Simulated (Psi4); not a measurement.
C$_{2}$H$_{6}$O, triplet, at the geometry of the source list (a higher spin typed on purpose: for a closed-shell molecule this is an excited state); R2SCAN/3-21G run with Psi4.

The Psi4 input:
```
memory 2 GB

molecule {
0 3
C    -0.86930000    0.22680000    0.20460000
C     0.39090000   -0.35480000   -0.42720000
O     1.55550000    0.35850000   -0.07850000
H    -1.74190000   -0.32460000   -0.13350000
H    -0.98010000    1.27070000   -0.07670000
H    -0.81650000    0.16210000    1.29060000
H     0.49360000   -1.41380000   -0.14560000
H     0.33390000   -0.29170000   -1.51610000
H     1.63380000    0.36670000    0.88230000
}

set {
  basis 3-21g
  reference uks
  scf_initial_accelerator ediis
}

energy('r2scan')
print_variables()
```

Q: Predict the main parts of the log of this Psi4 run.

A: 
```
   => Loading Basis Set <=

    Name: 3-21G
    Role: ORBITAL
    Keyword: BASIS

         ---------------------------------------------------------
                                   SCF
               by Justin Turney, Rob Parrish, Andy Simmonett
                          and Daniel G. A. Smith
                              UKS Reference
         ---------------------------------------------------------

  ==> Geometry <==

    Molecular point group: c1
    Full point group: C1

    Geometry (in Angstrom), charge = 0, multiplicity = 3:

       Center              X                  Y                   Z               Mass
    ------------   -----------------  -----------------  -----------------  -----------------
         C           -1.261414017088     0.140665946681     0.283298929282    12.000000000000
         C           -0.001214017088    -0.440934053319    -0.348501070718    12.000000000000
         O            1.163385982912     0.272365946681     0.000198929282    15.994914619570
         H           -2.134014017088    -0.410734053319    -0.054801070718     1.007825032230
         H           -1.372214017088     1.184565946681     0.001998929282     1.007825032230
         H           -1.208614017088     0.075965946681     1.369298929282     1.007825032230
         H            0.101485982912    -1.499934053319    -0.066901070718     1.007825032230
         H           -0.058214017088    -0.377834053319    -1.437401070718     1.007825032230
         H            1.241685982912     0.280565946681     0.960998929282     1.007825032230

  Running in c1 symmetry.

  Rotational constants: A =      1.15449  B =      0.30922  C =      0.27296 [cm^-1]
  Rotational constants: A =  34610.74165  B =   9270.16315  C =   8183.22333 [MHz]
  Nuclear repulsion =   81.937050178114106

  Charge       = 0
  Multiplicity = 3
  Electrons    = 26
  Nalpha       = 14
  Nbeta        = 12

  ==> Algorithm <==

  SCF Algorithm Type is DF.
  DIIS enabled.
  MOM disabled.
  Fractional occupation disabled.
  Guess Type is SAD.
  Energy threshold   = 1.00e-06
  Density threshold  = 1.00e-06
  Integral threshold = 1.00e-12

  ==> Primary Basis <==

  Basis Set: 3-21G
    Blend: 3-21G
    Number of shells: 27
    Number of basis functions: 39
    Number of Cartesian functions: 39
    Spherical Harmonics?: false
    Max angular momentum: 1

  ==> DFT Potential <==

   => LibXC <=

    Version 7.1.2
    S. Lehtola, C. Steigemann, M. J. T. Oliveira, and M. A. L. Marques,  SoftwareX 7, 1–5 (2018) (10.1016/j.softx.2017.11.002)

   => Composite Functional: R2SCAN <=

    r2SCAN Meta-GGA XC Functional  (0.1021/acs.jpclett.0c02405)
    J. W. Furness, A. D. Kaplan, J. Ning, J. P. Perdew, J. Sun  J. Phys. Chem. Lett.  11, 8208–8215, 2020

    Deriv               =              1
    GGA                 =           TRUE
    Meta                =           TRUE

    Exchange Hybrid     =          FALSE
    MP2 Hybrid          =          FALSE

   => Exchange Functionals <=

    1.0000   XC_MGGA_X_R2SCAN

   => Correlation Functionals <=

    1.0000   XC_MGGA_C_R2SCAN

   => LibXC Density Thresholds  <==

    XC_MGGA_C_R2SCAN:  1.00E-15
    XC_MGGA_X_R2SCAN:  1.00E-11

   => Molecular Quadrature <=

    Radial Scheme          =       TREUTLER
    Pruning Scheme         =           NONE
    Nuclear Scheme         =       TREUTLER

    Blocking Scheme        =         OCTREE
    BS radius alpha        =              1
    Pruning alpha          =              1
    Radial Points          =             75
    Spherical Points       =            302
    Total Points           =         192789
    Total Blocks           =           1497
    Max Points             =            256
    Max Functions          =             39
    Weights Tolerance      =       1.00E-15

   => Loading Basis Set <=

    Name: (3-21G AUX)
    Role: JKFIT
    Keyword: DF_BASIS_SCF

  ==> Integral Setup <==

  SCF_SUBTYPE=INCORE selected. In-core MEM_DF algorithm will be used.
[...]

   -------------------------
    Irrep   Nso     Nmo
   -------------------------
     A         39      39
   -------------------------
    Total      39      39
   -------------------------

  ==> Iterations <==

                           Total Energy        Delta E     RMS |[F,P]|

   @DF-UKS iter SAD:  -153.62121728779397   -1.53621e+02   0.00000e+00
   @DF-UKS iter   1:  -153.60556897240176    1.56483e-02   1.50076e-02 DIIS/EDIIS
   @DF-UKS iter   2:  -153.14799405280289    4.57575e-01   2.58952e-02 DIIS/EDIIS
   @DF-UKS iter   3:  -153.75365458089726   -6.05661e-01   8.76544e-03 DIIS/EDIIS
   @DF-UKS iter   4:  -153.79993652513897   -4.62819e-02   2.07623e-03 DIIS/EDIIS
   @DF-UKS iter   5:  -153.80340453587905   -3.46801e-03   6.31081e-04 DIIS/EDIIS
   @DF-UKS iter   6:  -153.80383975721901   -4.35221e-04   2.52141e-04 DIIS/EDIIS
   @DF-UKS iter   7:  -153.80390970441903   -6.99472e-05   7.07350e-05 DIIS
   @DF-UKS iter   8:  -153.80391584400377   -6.13958e-06   2.48692e-05 DIIS
   @DF-UKS iter   9:  -153.80391686871687   -1.02471e-06   4.82136e-06 DIIS
   @DF-UKS iter  10:  -153.80391691581866   -4.71018e-08   1.35256e-06 DIIS
   @DF-UKS iter  11:  -153.80391691914252   -3.32386e-09   3.61074e-07 DIIS
  Energy and wave function converged.

  ==> Post-Iterations <==

   Electrons on quadrature grid:
      Nalpha   =   14.0000008054 ; deviation = 8.054e-07
      Nbeta    =   12.0000078824 ; deviation = 7.882e-06
      Ntotal   =   26.0000086877 ; deviation = 8.688e-06

   @Spin Contamination Metric:   3.418597683E-03
   @S^2 Expected:                2.000000000E+00
   @S^2 Observed:                2.003418598E+00
   @S   Expected:                1.000000000E+00
   @S   Observed:                1.000000000E+00

    Orbital Energies [Eh]
    ---------------------

    Alpha Occupied:

[...]
    Alpha Virtual:

[...]
      39A      2.911597

    Beta Occupied:

[...]
    Beta Virtual:

[...]
    Final Occupation by Irrep:
              A
    DOCC [    12 ]
    SOCC [     2 ]
    NA   [    14 ]
    NB   [    12 ]

  @DF-UKS Final Energy:  -153.80391691914252

   => Energetics <=

    Nuclear Repulsion Energy =             81.9370501781141058
    One-Electron Energy =                -369.2892449646976729
    Two-Electron Energy =                 155.0120318822964123
    DFT Exchange-Correlation Energy =     -21.4637540148553434
    Empirical Dispersion Energy =           0.0000000000000000
    VV10 Nonlocal Energy =                  0.0000000000000000
    Total Energy =                       -153.8039169191425231

  UHF NO Occupations:
  HONO-2 :   12  A 1.9993019
  HONO-1 :   13  A 1.0000000
  HONO-0 :   14  A 1.0000000
  LUNO+0 :   15  A 0.0006981
  LUNO+1 :   16  A 0.0005183
  LUNO+2 :   17  A 0.0002448
  LUNO+3 :   18  A 0.0001019

Computation Completed

Properties will be evaluated at   0.000000,   0.000000,   0.000000 [a0]

Properties computed using the SCF density matrix

 Multipole Moments:

 ------------------------------------------------------------------------------------
     Multipole            Electronic (a.u.)      Nuclear  (a.u.)        Total (a.u.)
 ------------------------------------------------------------------------------------

 L = 1.  Multiply by 2.5417464519 to convert [e a0] to [Debye]
 Dipole X            :          2.5450182           -3.2098216           -0.6648034
 Dipole Y            :          0.3695118           -0.6993600           -0.3298482
 Dipole Z            :         -1.2647399            0.7248463           -0.5398936
 Magnitude           :                                                    0.9177409

 ------------------------------------------------------------------------------------

  Variable Map:
  ----------------------------------------------------------------------------
[...]
  Array Variable Map:
  ----------------------------------------------------------------------------
[...]
[...]
```
